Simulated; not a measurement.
**Question.** K₂S (anti-fluorite, space group No. 225) is relaxed with DFT-HSE06 with PAW potentials. What lattice parameters of the conventional cell result?

**Answer.** a = 7.420 Å.

**Question.** Is it a metal or does it have a gap at this level?

**Answer.** A gap of 3.29 eV, indirect.

Measured, for comparison: a (Å) 7.391 [temperature not stated; as given in Syrotyuk, Shved, Condensed Matter Physics (2015), arXiv:1510.06546] against 7.420. The calculation is for a static lattice.

Space group Fm-3m (anti-fluorite). The HSE06 relaxation kept the symmetry of its start. The hybrid was solved on a coarse mesh, the path and, where they were found, the r²SCAN edge points; its band edges are the extreme levels among these.

Potentials: the later of the program's two PAW sets.
